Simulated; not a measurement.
# NH₃+ (doublet): correlated methods under varied settings at scale of all distances = 0.884

Aim: run NH₃+ (doublet) at one geometry under a spread of methods and options, and see what each costs and gives.

Method: the settings change from run to run; program: unnamed code, Gaussian basis.

12 further runs of the same task are left out: 8 that didn't finish, 4 set aside as unsound or not needed.

## (1) The system

The geometry derives from a PBE0/def2-TZVP stationary point (not a proven minimum). All distances are scaled together.

4 atoms, charge 1, spin multiplicity 2.

Atoms are counted from 1 here; the program's logs count them from 0.

Bond lengths: N1–H2 0.905 Å, N1–H3 0.905 Å, N1–H4 0.905 Å. Angles: H2–N1–H3 120.0°, H2–N1–H4 120.0°, H3–N1–H4 120.0°.

## (2) NEVPT4(SD)(9,6)/def2-SVP

File in.yaml:

```yaml
crystal:
  periodic: [false, false, false]
  atoms:
    - {symbol: N, position_ang: [0.000000, 0.000000, 0.000000]}
    - {symbol: H, position_ang: [0.905234, 0.012160, -0.000062]}
    - {symbol: H, position_ang: [-0.463148, 0.777872, -0.002442]}
    - {symbol: H, position_ang: [-0.442087, -0.790032, 0.002503]}
basis:
  gaussian: {orbitals: def2-SVP}
total_charge: 1
magnetization: {spin_polarized: false, initial_magnetization: 1}
correlation: {method: fic_nevpt4_sd, electrons: all, active_space: {window: {electrons: 9, orbitals: 6}}}
scf: {lower_state_search: off}
```

The run is started by

```console
> dft run in.yaml --threads 1 --pin off --events-out ev --progress --plain --max-ram 2393MiB
```

Output:

```text
Functional definition: HF
  name "HF"
  cite "Fock, Z. Phys. 61, 126 (1930) doi:10.1007/BF01340294"
  parent pbe
  exchange = exact_x
  correlation = 0
these checks for a lower state are left out or cut short: stability, starts, cluster_reference, orbital_swaps, neighbouring_geometries, increment
293 factors; integrals over basis functions are off by at most 1.4e-3 eV
mean field evaluation 1: about -1516.5178 eV, gradient 3.0e1 eV
mean field evaluation 2: about -1516.5170 eV, gradient 3.0e1 eV
mean field evaluation 4: about -1518.1576 eV, gradient 1.4e0 eV
mean field evaluation 8: about -1518.1637 eV, gradient 4.6e-7 eV
mean field -1518.16373804 eV, -55.7914883245 hartree, gradient 8.9e-6 eV, S^2 0.750000; 0 other end points of the search recorded, 0 dependent functions left out
reference -1518.16373804 eV, -55.7914883245 hartree; 5, 4 occupied and 24, 25 virtual orbitals, 293 factors
state -1518.61085771 eV, -55.8079196693 hartree
state -1518.61085771 eV, -55.8079196693 hartree; corrected -1522.59714580 eV, -55.9544130547 hartree
Total energy: -1522.59714580 eV, -55.9544130547 hartree
Checks for a lower state left out: stability, starts, cluster_reference, orbital_swaps, neighbouring_geometries, increment
```

It took 0.45 s on 1 thread of Intel Xeon Platinum 8488C, shared host.

From the report: 35 determinants; active occupations 2.00, 2.00, 2.00, 1.99, 1.00, 0.01.

## (3) CCSD(T) on UHF/6-31G

File in.yaml:

```yaml
crystal:
  periodic: [false, false, false]
  atoms:
    - {symbol: N, position_ang: [0.000000, 0.000000, 0.000000]}
    - {symbol: H, position_ang: [0.905234, 0.012160, -0.000062]}
    - {symbol: H, position_ang: [-0.463148, 0.777872, -0.002442]}
    - {symbol: H, position_ang: [-0.442087, -0.790032, 0.002503]}
basis:
  gaussian: {orbitals: 6-31G}
total_charge: 1
magnetization: {spin_polarized: true, initial_magnetization: 1}
correlation: {method: ccsd_t, electrons: outside_noble_gas}
scf: {lower_state_search: off}
output: {forces: true}
```

Launched as before.

Output:

```text
Functional definition: HF
  name "HF"
  cite "Fock, Z. Phys. 61, 126 (1930) doi:10.1007/BF01340294"
  parent pbe
  exchange = exact_x
  correlation = 0
these checks for a lower state are left out or cut short: starts, cluster_reference, orbital_swaps, neighbouring_geometries, increment
228 factors; integrals over basis functions are off by at most 3.2e-4 eV
mean field evaluation 1: about -1517.4535 eV, gradient 2.0e1 eV
mean field evaluation 2: about -1517.4553 eV, gradient 2.0e1 eV
mean field evaluation 4: about -1519.0351 eV, gradient 8.9e-1 eV
mean field evaluation 8: about -1519.0414 eV, gradient 1.1e-5 eV
mean field -1519.04139668 eV, -55.8237416847 hartree, gradient 1.2e-6 eV, S^2 0.755879; 0 other end points of the search recorded, 0 dependent functions left out
1 core orbitals not correlated: weight in the atoms' cores, before any rotation towards them, 1.000 or more for the frozen orbitals, at most 0.000 for the correlated occupied ones
reference -1519.04139668 eV, -55.8237416847 hartree; 4, 3 occupied and 10, 11 virtual orbitals, 228 factors
second order -2.10323872 eV of doubles, -0.00000000 eV of singles
cycle   1  -2.38177628 eV  change   -2.8e-1 eV  update   2.9e-2
cycle   2  -2.48536476 eV  change   -1.0e-1 eV  update   1.2e-2
cycle   3  -2.49633465 eV  change   -1.1e-2 eV  update   3.8e-3
cycle   4  -2.49740917 eV  change   -1.1e-3 eV  update   1.1e-3
cycle   5  -2.49753550 eV  change   -1.3e-4 eV  update   2.2e-4
cycle   6  -2.49751047 eV  change    2.5e-5 eV  update   4.9e-5
cycle   7  -2.49750704 eV  change    3.4e-6 eV  update   1.2e-5
cycle   8  -2.49750777 eV  change   -7.3e-7 eV  update   1.8e-6
perturbative correction -0.01664798 eV, -0.0006118020 hartree
the calculation of the forces begins
Total energy: -1521.55555243 eV, -55.9161352043 hartree
Atom 0 at     0.000000     0.000000     0.000000 Å, force    -0.000044    -0.000001     0.000000 eV/Å
Atom 1 at     0.905234     0.012160    -0.000062 Å, force     7.858870     0.105566    -0.000535 eV/Å
Atom 2 at    -0.463148     0.777872    -0.002442 Å, force    -4.020836     6.753128    -0.021197 eV/Å
Atom 3 at    -0.442087    -0.790032     0.002503 Å, force    -3.837990    -6.858694     0.021733 eV/Å
Dipole moment:    -0.000000    -0.000000     0.000000 e Å
Checks for a lower state left out: starts, cluster_reference, orbital_swaps, neighbouring_geometries, increment
```

Run time: 0.24 s. Hardware: 1 thread of Intel Xeon Platinum 8488C, shared host.

From the report: ⟨S²⟩ of the determinant 0.756 (pure doublet: 0.75); correlation -2.5142 eV; T1 0.005; largest double amplitude 0.03.

## (4) CASCI(1,2)/6-31G

in.yaml: that of step 3 with these lines changed.

```diff
@@ -10,5 +10,4 @@
 total_charge: 1
-magnetization: {spin_polarized: true, initial_magnetization: 1}
-correlation: {method: ccsd_t, electrons: outside_noble_gas}
-scf: {lower_state_search: off}
+magnetization: {spin_polarized: false, initial_magnetization: 1}
+correlation: {active_space: {window: {electrons: 1, orbitals: 2}, fixed_orbitals: true}}
 output: {forces: true}
```

Launched as before.

Output:

```text
Functional definition: HF
  name "HF"
  cite "Fock, Z. Phys. 61, 126 (1930) doi:10.1007/BF01340294"
  parent pbe
  exchange = exact_x
  correlation = 0
228 factors; integrals over basis functions are off by at most 3.2e-4 eV
mean field evaluation 1: about -1517.4700 eV, gradient 2.8e1 eV
mean field evaluation 2: about -1517.4715 eV, gradient 2.8e1 eV
mean field evaluation 4: about -1518.9635 eV, gradient 1.2e0 eV
mean field evaluation 8: about -1518.9665 eV, gradient 8.4e-5 eV
mean field -1518.96648785 eV, -55.8209888361 hartree, gradient 1.0e-6 eV, S^2 0.750000; 0 other end points of the search recorded, 0 dependent functions left out
reference -1518.96648785 eV, -55.8209888361 hartree; 5, 4 occupied and 10, 11 virtual orbitals, 228 factors
state -1518.96648785 eV, -55.8209888361 hartree
the calculation of the forces begins
Total energy: -1518.96648785 eV, -55.8209888361 hartree
Atom 0 at     0.000000     0.000000     0.000000 Å, force    -0.000045    -0.000001     0.000000 eV/Å
Atom 1 at     0.905234     0.012160    -0.000062 Å, force     6.926921     0.093047    -0.000472 eV/Å
Atom 2 at    -0.463148     0.777872    -0.002442 Å, force    -3.544019     5.952300    -0.018684 eV/Å
Atom 3 at    -0.442087    -0.790032     0.002503 Å, force    -3.382856    -6.045347     0.019156 eV/Å
Dipole moment:    -0.000000    -0.000000     0.000000 e Å
```

Wall time 0.09 s (1 thread of Intel Xeon Platinum 8488C, shared host).

From the report: 1 determinant; active occupations 1.00, 0.00. With so small a space the active step adds no correlation: the energy is the mean field's.

## (5) MP2 on UHF/6-31G*

File in.yaml:

```yaml
crystal:
  periodic: [false, false, false]
  atoms:
    - {symbol: N, position_ang: [0.000000, 0.000000, 0.000000]}
    - {symbol: H, position_ang: [0.905234, 0.012160, -0.000062]}
    - {symbol: H, position_ang: [-0.463148, 0.777872, -0.002442]}
    - {symbol: H, position_ang: [-0.442087, -0.790032, 0.002503]}
basis:
  gaussian: {orbitals: "6-31G*"}
total_charge: 1
magnetization: {spin_polarized: true, initial_magnetization: 1}
correlation: {method: mp2, electrons: outside_noble_gas}
```

Same command.

Output:

```text
Functional definition: HF
  name "HF"
  cite "Fock, Z. Phys. 61, 126 (1930) doi:10.1007/BF01340294"
  parent pbe
  exchange = exact_x
  correlation = 0
234 factors; integrals over basis functions are off by at most 6.8e-4 eV
mean field evaluation 1: about -1517.6567 eV, gradient 2.2e1 eV
mean field evaluation 2: about -1517.6558 eV, gradient 2.2e1 eV
mean field evaluation 4: about -1519.3518 eV, gradient 1.0e0 eV
mean field evaluation 8: about -1519.3594 eV, gradient 3.7e-3 eV
mean field -1519.35944747 eV, -55.8354298355 hartree, gradient 3.1e-6 eV, S^2 0.757019; 0 other end points of the search recorded, 0 dependent functions left out
1 core orbitals not correlated: weight in the atoms' cores, before any rotation towards them, 1.000 or more for the frozen orbitals, at most 0.000 for the correlated occupied ones
reference -1519.35944747 eV, -55.8354298355 hartree; 4, 3 occupied and 16, 17 virtual orbitals, 234 factors
second order -3.34340432 eV of doubles, -0.00000000 eV of singles
Total energy: -1522.70285178 eV, -55.9582976779 hartree
```

It took 0.09 s on 1 thread of Intel Xeon Platinum 8488C, shared host.

From the report: ⟨S²⟩ of the determinant 0.757 (pure doublet: 0.75).

## (6) CCSDT(Q)/STO-3G

in.yaml: that of step 5 with these lines changed.

```diff
@@ -8,5 +8,7 @@
 basis:
-  gaussian: {orbitals: "6-31G*"}
+  gaussian: {orbitals: STO-3G}
 total_charge: 1
-magnetization: {spin_polarized: true, initial_magnetization: 1}
-correlation: {method: mp2, electrons: outside_noble_gas}
+magnetization: {spin_polarized: false, initial_magnetization: 1}
+hamiltonian: {xc: {name: r2SCAN}, pseudopotentials: {relativity: none}}
+correlation: {method: ccsdt_q, electrons: outside_noble_gas}
+scf: {lower_state_search: full}
```

Launched as before.

Output:

```text
Functional definition: r2SCAN
  name "r2SCAN"
  cite "Furness, Kaplan, Ning, Perdew & Sun, J. Phys. Chem. Lett. 11, 8208 (2020) doi:10.1021/acs.jpclett.0c02405"
  cite "Furness, Kaplan, Ning, Perdew & Sun, J. Phys. Chem. Lett. 11, 9248 (2020) doi:10.1021/acs.jpclett.0c03077"
  parent r2scan
  parameter k0 = 0.174
  parameter k1 = 0.065
  parameter a1 = 4.9479
  exchange = r2scan_x(k0 = k0, k1 = k1, a1 = a1)
  correlation = r2scan_c
108 factors; integrals over basis functions are off by at most 2.0e-8 eV
mean field evaluation 1: about -1506.2282 eV, gradient 1.5e1 eV
mean field evaluation 2: about -1506.2204 eV, gradient 1.5e1 eV
mean field evaluation 4: about -1506.8005 eV, gradient 3.0e-2 eV
mean field evaluation 8: about -1506.8003 eV, gradient 1.2e-5 eV
mean field evaluation 16: about -1506.7186 eV, gradient 6.0e0 eV
mean field evaluation 32: about -1506.8003 eV, gradient 1.3e-2 eV
mean field -1506.80028800 eV, -55.3738892381 hartree, gradient 1.1e-6 eV, S^2 0.750000; 3 other end points of the search recorded, 0 dependent functions left out
1 core orbitals not correlated: weight in the atoms' cores, before any rotation towards them, 1.000 or more for the frozen orbitals, at most 0.000 for the correlated occupied ones
reference -1499.85409331 eV, -55.1186212917 hartree; 4, 3 occupied and 3, 4 virtual orbitals, 108 factors
second order -0.88112941 eV of doubles, -0.05139772 eV of singles
cycle   1  -1.18520438 eV  change   -2.5e-1 eV  update   3.3e-2
cycle   2  -1.31186327 eV  change   -1.3e-1 eV  update   1.3e-2
cycle   3  -1.32000588 eV  change   -8.1e-3 eV  update   3.4e-3
cycle   4  -1.32127839 eV  change   -1.3e-3 eV  update   9.2e-4
cycle   5  -1.32120310 eV  change    7.5e-5 eV  update   1.7e-4
cycle   6  -1.32128938 eV  change   -8.6e-5 eV  update   3.3e-5
cycle   7  -1.32127953 eV  change    9.8e-6 eV  update   4.4e-6
cycle   8  -1.32128292 eV  change   -3.4e-6 eV  update   1.2e-6
cycle   9  -1.32128231 eV  change    6.0e-7 eV  update   2.7e-7
perturbative correction 0.00001352 eV, 0.0000004968 hartree
Total energy: -1501.17536211 eV, -55.1671770244 hartree
```

It took 1.9 s on 1 thread of Intel Xeon Platinum 8488C, shared host.

From the report: correlation -1.3213 eV; T1 0.014; largest double amplitude 0.06. The orbitals are Kohn-Sham ones, so correlation energy and T1 don't compare with those on Hartree-Fock orbitals.

(Continued in part 2 of 2.)
